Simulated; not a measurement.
**AlN (singlet): trial inputs and their diagnosis at distance Al1–N2 = 2.710 Å**

2 inputs are run for AlN (singlet) as typed; the log has to tell whether the result can be used and what must change.

The runs use an electronic-structure code, Gaussian basis; the settings change from run to run.

22 further runs of the same task are left out: 3 for a known fault of the program, 15 that didn't finish, 4 set aside as unsound or not needed.

## 1. The geometry

The geometry derives from a PBE0/def2-TZVP stationary point (not a proven minimum). One bond is set to the value named and the two fragments are kept rigid.

2 atoms, charge 0, spin multiplicity 1.

Atoms are counted from 1 here; the program's logs count them from 0.

No contacts short enough for the rule that draws bonds.

## 2. Try 1

in.yaml

```yaml
crystal:
  periodic: [false, false, false]
  atoms:
    - {symbol: Al, position_ang: [0.000000, 0.000000, 0.000000]}
    - {symbol: N, position_ang: [0.000000, 0.000000, 2.710000]}
basis:
  gaussian: {orbitals: def2-SVP}
correlation: {method: fic_mrcisd_q, electrons: all, active_space: {window: {electrons: 2, orbitals: 2}, places: [1, 2]}}
scf: {lower_state_search: full}
```

Launch:

```
dft run in.yaml --threads 1 --pin off --events-out ev --progress --plain --max-ram 2393MiB
```

The log of the run:

```text
Error: invalid value for `correlation.active_space`: name one of window, places and ras
```

It took 0.03 s on 1 thread of AMD EPYC 7B13, shared host.

**Diagnosis.** The run was refused. The active space is defined twice. To mend it, keep one definition.

## 3. Try 2

in.yaml

```yaml
crystal:
  periodic: [false, false, false]
  atoms:
    - {symbol: Al, position_ang: [0.000000, 0.000000, 0.000000]}
    - {symbol: N, position_ang: [0.000000, 0.000000, 2.710000]}
basis:
  gaussian: {orbitals: 6-31G}
magnetization: {spin_polarized: false}
correlation: {method: mp2, frozen_orbitals: {Al: 9}}
```

Launched as before.

The log of the run:

```text
Functional definition: HF
  name "HF"
  cite "Fock, Z. Phys. 61, 126 (1930) doi:10.1007/BF01340294"
  parent pbe
  exchange = exact_x
  correlation = 0
Error: "frozen_orbitals" has no count for N
```

It took 0.06 s on 1 thread of AMD EPYC 7B13, shared host.

**Diagnosis.** The run was refused. The frozen-orbital counts are incomplete or too large. To mend it, leave frozen_orbitals out, or give each element a count that its core has.

## 4. Summary

| try | level | ended | cause | time |
| --- | --- | --- | --- | --- |
| 1 | MRCISD+Q(2,2)/def2-SVP | refused | the active space is defined twice | 0.03 s |
| 2 | MP2 on RHF/6-31G | refused | the frozen-orbital counts are incomplete or too large | 0.06 s |

2 refused.
